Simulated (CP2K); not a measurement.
# C2H6OS (dimethyl sulfoxide): a chain of runs

We compute a structure relaxation (MNDO), then a short trajectory (MNDO) of C2H6OS (dimethyl sulfoxide). 

The calculation is run with CP2K 2026.2.

**The experiment to reproduce.**

From NIST CCCBDB, for the gas: dipole moment 3.96 D.

CRC Handbook of Chemistry and Physics quotes, for the gas at 298.15 K: heat of formation -36.2 kcal/mol.

The results are compared with them further down.

### 1 The molecule

C2H6OS: 10 atoms, total charge 0, spin state singlet. As SMILES, `CS(C)=O`. The coordinates come from a GFN2-xTB relaxation. The run starts from this shape.

Bond lengths: C1–S2 1.851 Å, S2–C3 1.851 Å, S2–O4 1.461 Å, C1–H5 1.085 Å, C1–H6 1.084 Å, C1–H7 1.084 Å, C3–H8 1.083 Å, C3–H9 1.084 Å, C3–H10 1.085 Å. Some angles: C1–S2–C3 94.6°, C1–S2–O4 105.9°, C3–S2–O4 105.9°, S2–C1–H5 107.5°, S2–C1–H6 109.6°, S2–C1–H7 108.7°, S2–C3–H8 109.6°, S2–C3–H9 108.6°, S2–C3–H10 107.5°, H5–C1–H6 109.7°.

### 2 A geometry optimisation at MNDO (run 1)

The input, molecule.xyz:

```xyz
10

C     -0.552660     1.037760    -0.719450
S      0.389890    -0.549900    -0.854150
C      0.689940    -0.700900     0.965890
O     -0.597940    -1.575210    -1.183640
H     -0.896530     1.299410    -1.714730
H     -1.404890     0.899740    -0.063760
H      0.112120     1.805710    -0.341660
H     -0.257010    -0.695060     1.492080
H      1.318930     0.122760     1.282920
H      1.198160    -1.644290     1.136500
```

The input, qs.inp:

```
&GLOBAL
 PROJECT_NAME qs
 RUN_TYPE GEO_OPT
 PRINT_LEVEL LOW
&END GLOBAL

&FORCE_EVAL
 METHOD QUICKSTEP
 &DFT
  &QS
   METHOD MNDO
   EPS_DEFAULT 1.0E-10
   &SE
    &COULOMB
     CUTOFF [angstrom] 50
     RC_RANGE [angstrom] 0
    &END COULOMB
    &EXCHANGE
     CUTOFF [angstrom] 50
     RC_RANGE [angstrom] 0
    &END EXCHANGE
   &END SE
  &END QS
  &POISSON
   PERIODIC NONE
   POISSON_SOLVER ANALYTIC
  &END POISSON
  &SCF
   SCF_GUESS ATOMIC
   EPS_SCF 1.0E-06
   MAX_SCF 100
   ADDED_MOS 2
   &DIAGONALIZATION
    ALGORITHM STANDARD
   &END DIAGONALIZATION
   &MIXING
    METHOD DIRECT_P_MIXING
    ALPHA 0.4
   &END MIXING
  &END SCF
  &PRINT
   &MOMENTS
    PERIODIC F
    REFERENCE COM
    MAX_MOMENT 1
   &END MOMENTS
   &MULLIKEN OFF
   &END MULLIKEN
   &HIRSHFELD OFF
   &END HIRSHFELD
  &END PRINT
 &END DFT
 &SUBSYS
  &CELL
   ABC 14.7 15.4 15.2
   PERIODIC NONE
  &END CELL
  &TOPOLOGY
   COORD_FILE_NAME molecule.xyz
   COORD_FILE_FORMAT XYZ
   &CENTER_COORDINATES
   &END CENTER_COORDINATES
  &END TOPOLOGY
 &END SUBSYS
&END FORCE_EVAL

&MOTION
 &GEO_OPT
  OPTIMIZER LBFGS
  MAX_ITER 100
  MAX_FORCE 4.5E-04
  RMS_FORCE 3.0E-04
 &END GEO_OPT
 &PRINT
  &TRAJECTORY
   &EACH
    GEO_OPT 1
   &END EACH
  &END TRAJECTORY
  &FORCES ON
   &EACH
    GEO_OPT 1
   &END EACH
  &END FORCES
  &RESTART OFF
  &END RESTART
  &RESTART_HISTORY OFF
  &END RESTART_HISTORY
 &END PRINT
&END MOTION
```

Command:

```console
$ OMP_NUM_THREADS=1 cp2k.psmp -i qs.inp > qs.out 2>&1
```

Log:

```text
CP2K| version string:                                       CP2K version 2026.2
[...]
 GLOBAL| Method name                                                        CP2K
[...]
 GLOBAL| Run type                                                        GEO_OPT
[...]
                             - Atoms:                                         10
[...]
                             - Spherical basis functions:                     22
[...]
 Number of electrons:                                                         26
[...]
     1 P_Mix/Diag. 0.40E+00    0.0     0.78980734       -26.3357223427 -2.63E+01
[...]
  *** SCF run converged in    17 steps ***
[...]
 ENERGY| Total FORCE_EVAL ( QS ) energy [hartree]            -32.695275280539072
[...]
 OPT| Step number                                                              1
[...]
 OPT| Total energy [hartree]                                      -32.7025510059
[...]
 OPT| Step number                                                             17
[...]
 OPT| Total energy [hartree]                                      -32.7065853046
[...]
 OPT| Step number                                                             18
[...]
 OPT| Total energy [hartree]                                      -32.7065865872
[...]
 ***                    GEOMETRY OPTIMIZATION COMPLETED                      ***
[...]
    10 DIIS/Diag.  0.73E-07    0.0     0.00000024       -32.7065865872 -1.97E-12
  *** SCF run converged in    10 steps ***
  Core-core repulsion energy [eV]:                           1720.81520935499157
  Core Hamiltonian energy [eV]:                             -1418.15893323944420
  Two-electron integral energy [eV]:                        -2385.29551675459788
  Electronic energy [eV]:                                   -2610.80669161674314
  Total energy [eV]:                                         -889.99148226175157
  Atomic reference energy [eV]:                               890.15898342624007
  Heat of formation [kcal/mol]:                                 3.86266892162636
[...]
 SE_DIPOLE| Moment [Debye]         -2.19617423      -3.53167496      -2.02337844
 SE_DIPOLE| Derivative [a.u.]       0.00000000       0.00000000       0.00000000
 ENERGY| Total FORCE_EVAL ( QS ) energy [hartree]            -32.706586587191062
[...]
```

Run time: 1.2 s. Hardware: 1 thread of Arm Neoverse N1, shared host; peak memory 0.14 GiB.

Step by step:

| step | energy from the first frame kept (eV) | largest force (eV/Å) |
| --- | --- | --- |
| 1 | 0.0000 | 2.0829 |
| 2 | -0.0454 | 0.9338 |
| 3 | -0.0589 | 0.3724 |
| 4 | -0.0621 | 0.2293 |
| 5 | -0.0742 | 0.2586 |
| 6 | -0.0854 | 0.4207 |
| 7 | -0.0942 | 0.2999 |
| 8 | -0.0998 | 0.1655 |
| 9 | -0.1024 | 0.1022 |
| 10 | -0.1040 | 0.2223 |
| 11 | -0.1055 | 0.0826 |
| 12 | -0.1066 | 0.0962 |
| 13 | -0.1087 | 0.0892 |
| 14 | -0.1091 | 0.0919 |
| 15 | -0.1096 | 0.0423 |
| 16 | -0.1097 | 0.0445 |
| 17 | -0.1098 | 0.0614 |
| 18 | -0.1098 | 0.0171 |
| 19 | -0.1098 | 0.0171 |

After the run. Bond lengths: C1–S2 1.780 Å, S2–C3 1.780 Å, S2–O4 1.520 Å, C1–H5 1.105 Å, C1–H6 1.104 Å, C1–H7 1.105 Å, C3–H8 1.104 Å, C3–H9 1.105 Å, C3–H10 1.105 Å. Some angles: C1–S2–C3 103.5°, C1–S2–O4 106.1°, C3–S2–O4 106.1°, S2–C1–H5 108.0°, S2–C1–H6 113.5°, S2–C1–H7 108.5°, S2–C3–H8 113.5°, S2–C3–H9 108.5°, S2–C3–H10 108.1°, H5–C1–H6 108.6°.

### 3 A short trajectory at MNDO (NVE dynamics) (run 2)

The input, job.py:

```python
import numpy as np
from ase import Atoms
from ase.calculators.cp2k import CP2K
from ase import units
from ase.md.verlet import VelocityVerlet
from ase.md.velocitydistribution import MaxwellBoltzmannDistribution, Stationary, ZeroRotation

atoms = Atoms(['C', 'S', 'C', 'O', 'H', 'H', 'H', 'H', 'H', 'H'],
              positions=[(6.817320, 8.665576, 6.958319),
                         (7.763146, 7.158015, 6.962592),
                         (8.093853, 6.880440, 8.689111),
                         (6.804771, 6.058430, 6.535143),
                         (6.512262, 8.875037, 5.917174),
                         (5.912582, 8.618850, 7.588525),
                         (7.465069, 9.487681, 7.311386),
                         (7.183213, 6.850603, 9.312044),
                         (8.757806, 7.684677, 9.052869),
                         (8.619787, 5.913610, 8.786087)])
atoms.set_cell([14.8, 15.6, 15.4])
atoms.center()
cp2k_input = """
&FORCE_EVAL
 METHOD Quickstep
 &DFT
  CHARGE 0
  MULTIPLICITY 1
  &QS
   METHOD MNDO
   EPS_DEFAULT 1.0E-10
   &SE
    &COULOMB
     CUTOFF [angstrom] 50
     RC_RANGE [angstrom] 0
    &END COULOMB
    &EXCHANGE
     CUTOFF [angstrom] 50
     RC_RANGE [angstrom] 0
    &END EXCHANGE
   &END SE
  &END QS
  &POISSON
   PERIODIC NONE
   POISSON_SOLVER ANALYTIC
  &END POISSON
  &SCF
   SCF_GUESS ATOMIC
   EPS_SCF 1.0E-06
   MAX_SCF 100
   ADDED_MOS 2
   &DIAGONALIZATION
    ALGORITHM STANDARD
   &END DIAGONALIZATION
   &MIXING
    METHOD DIRECT_P_MIXING
    ALPHA 0.4
   &END MIXING
  &END SCF
  &PRINT
   &MOMENTS
    PERIODIC F
    REFERENCE COM
    MAX_MOMENT 1
   &END MOMENTS
   &MULLIKEN OFF
   &END MULLIKEN
   &HIRSHFELD OFF
   &END HIRSHFELD
  &END PRINT
 &END DFT
 &SUBSYS
 &END SUBSYS
&END FORCE_EVAL
"""
cp2k = CP2K(command="cp2k.psmp -s", label="mol", inp=cp2k_input, basis_set=None, basis_set_file=None, potential_file=None, pseudo_potential=None, xc=None, cutoff=None, max_scf=None, charge=None, uks=False,
            force_eval_method=None, print_level="LOW", poisson_solver=None, stress_tensor=False)
atoms.calc = cp2k
MaxwellBoltzmannDistribution(atoms, temperature_K=300, rng=np.random.default_rng(1590))
Stationary(atoms)
ZeroRotation(atoms)
dyn = VelocityVerlet(atoms, timestep=0.25 * units.fs, trajectory="md.traj")
def report():
    print(f"{dyn.nsteps:4d} {atoms.get_potential_energy():16.6f} {atoms.get_kinetic_energy():10.6f} {atoms.get_temperature():8.1f}")
dyn.attach(report)
print("step   Epot/eV   Ekin/eV   T/K")
dyn.run(30)
```

Command:

```console
$ OMP_NUM_THREADS=1 python job.py
```

Log:

```text
job.py:77: DeprecationWarning: Use thermalize_momenta
  MaxwellBoltzmannDistribution(atoms, temperature_K=300, rng=np.random.default_rng(1590))
step   Epot/eV   Ekin/eV   T/K
   0      -889.991482   0.462447    357.8
   1      -889.986302   0.457278    353.8
   2      -889.971328   0.442377    342.2
   3      -889.947774   0.418952    324.1
   4      -889.917736   0.389088    301.0
   5      -889.884024   0.355579    275.1
   6      -889.849878   0.321641    248.8
   7      -889.818600   0.290551    224.8
   8      -889.793154   0.265246    205.2
   9      -889.775778   0.247947    191.8
  10      -889.767697   0.239870    185.6
  11      -889.768967   0.241069    186.5
  12      -889.778487   0.250458    193.8
  13      -889.794178   0.265976    205.8
  14      -889.813288   0.284894    220.4
  15      -889.832765   0.304187    235.3
  16      -889.849651   0.320916    248.3
  17      -889.861414   0.332566    257.3
  18      -889.866201   0.337293    260.9
  19      -889.862982   0.334070    258.4
  20      -889.851589   0.322722    249.7
  21      -889.832656   0.303877    235.1
  22      -889.807504   0.278844    215.7
  23      -889.777972   0.249451    193.0
  24      -889.746234   0.217860    168.5
  25      -889.714611   0.186382    144.2
  26      -889.685391   0.157294    121.7
  27      -889.660666   0.132680    102.6
  28      -889.642195   0.114291     88.4
  29      -889.631282   0.103426     80.0
  30      -889.628695   0.100850     78.0
```

mol.out:

```text
CP2K| version string:                                       CP2K version 2026.2
 CP2K| Input file name                                                   mol.inp

 GLOBAL| Basis set file name                                           BASIS_SET
 GLOBAL| Potential file name                                           POTENTIAL
 GLOBAL| Coordinate file name                                      __STD_INPUT__
 GLOBAL| Method name                                                        CP2K
 GLOBAL| Project name                                                        mol
 GLOBAL| Run type                                                   ENERGY_FORCE
 GLOBAL| FFT library                                                       FFTW3
 GLOBAL| Diagonalization library                                       ScaLAPACK
 GLOBAL| Global print level                                                  LOW
 GLOBAL| Total number of message passing processes                             1
 GLOBAL| Number of threads for this process                                    1
 GLOBAL| CPU model name                                                  UNKNOWN

 GENERATE|  Preliminary Number of Bonds generated:                             0
 GENERATE|  Achieved consistency in connectivity generation.

[... 85 lines left out ...]
  *** SCF run converged in    17 steps ***
[... 41 lines left out ...]
  *** SCF run converged in     9 steps ***
[... 41 lines left out ...]
  *** SCF run converged in     9 steps ***
[... 41 lines left out ...]
  *** SCF run converged in     9 steps ***
[... 41 lines left out ...]
  *** SCF run converged in     9 steps ***
[... 41 lines left out ...]
  *** SCF run converged in     9 steps ***
[... 41 lines left out ...]
  *** SCF run converged in     9 steps ***
[... 41 lines left out ...]
  *** SCF run converged in     9 steps ***
[... 41 lines left out ...]
  *** SCF run converged in     9 steps ***
[... 41 lines left out ...]
  *** SCF run converged in     9 steps ***
[... 6 lines left out ...]
  Total energy [eV]:                                         -889.77577773688211

  Atomic reference energy [eV]:                               890.15898342624007
  Heat of formation [kcal/mol]:                                 8.83693382904517

 SE_DIPOLE| Dipole type                                             non-periodic
 SE_DIPOLE| Moment [a.u.]          -0.85935300      -1.43650600      -0.81465917
 SE_DIPOLE| Moment [Debye]         -2.18425725      -3.65123372      -2.07065688
 SE_DIPOLE| Derivative [a.u.]       0.00000000       0.00000000       0.00000000

 ENERGY| Total FORCE_EVAL ( QS ) energy [hartree]            -32.698659591416209

 Extrapolation method: ASPC

 Number of electrons:                                                         26
 Number of occupied orbitals:                                                 13
 Number of molecular orbitals:                                                15

 Number of orbital functions:                                                 22
 Number of independent orbital functions:                                     22

 SCF WAVEFUNCTION OPTIMIZATION

  Step     Update method      Time    Convergence         Total energy    Change
  ------------------------------------------------------------------------------
     1 P_Mix/Diag. 0.40E+00    0.0     0.00080269       -32.6983591281 -3.27E+01
     2 P_Mix/Diag. 0.40E+00    0.0     0.00055026       -32.6983602131 -1.09E-06
     3 DIIS/Diag.  0.46E-04    0.0     0.00055059       -32.6983609926 -7.79E-07
     4 DIIS/Diag.  0.32E-04    0.0
```

Wall time 2.5 s (1 thread of Arm Neoverse N1, shared host); peak memory 0.14 GiB.

Steps, from the record of the run:

| step | potential energy change (eV) | largest force (eV/Å) | temperature (K) |
| --- | --- | --- | --- |
| 0 | 0.0000 | 0.0171 | 358 |
| 2 | 0.0202 | 0.7797 | 342 |
| 4 | 0.0737 | 1.5010 | 301 |
| 6 | 0.1416 | 2.0744 | 249 |
| 8 | 0.1983 | 2.4411 | 205 |
| 10 | 0.2238 | 2.5208 | 186 |
| 12 | 0.2130 | 2.3367 | 194 |
| 14 | 0.1782 | 2.4141 | 220 |
| 16 | 0.1418 | 2.6645 | 248 |
| 18 | 0.1253 | 2.8863 | 261 |
| 20 | 0.1399 | 3.0795 | 250 |
| 22 | 0.1840 | 3.2438 | 216 |
| 24 | 0.2452 | 3.3789 | 169 |
| 26 | 0.3061 | 3.4841 | 122 |
| 28 | 0.3493 | 3.5586 | 88 |
| 30 | 0.3628 | 3.6014 | 78 |

### 4 Results

| quantity | value |
| --- | --- |
| run 1, MNDO: total energy at the end | -32.70659 Eh |
| run 1, MNDO: dipole moment | 4.62 D |
| run 1, MNDO: heat of formation | 3.9 kcal/mol |
| run 2, MNDO: potential energy of the last frame | -32.69325 Eh |

**Reading.** The optimisation (run 1, MNDO) took 18 steps. At MNDO: Experiment gives 3.96 D for the dipole moment (NIST CCCBDB), so the computed value is 0.66 D (17 %) too high. At MNDO: The measured heat of formation at 298 K is -36.2 kcal/mol (CRC Handbook of Chemistry and Physics); the method is off by +40.0 kcal/mol. The run spans only 8 fs, so it is not equilibrated: the temperature averages 184 K over its second half, against 358 K at the start, as kinetic energy flows into the vibrations of a start near a minimum.
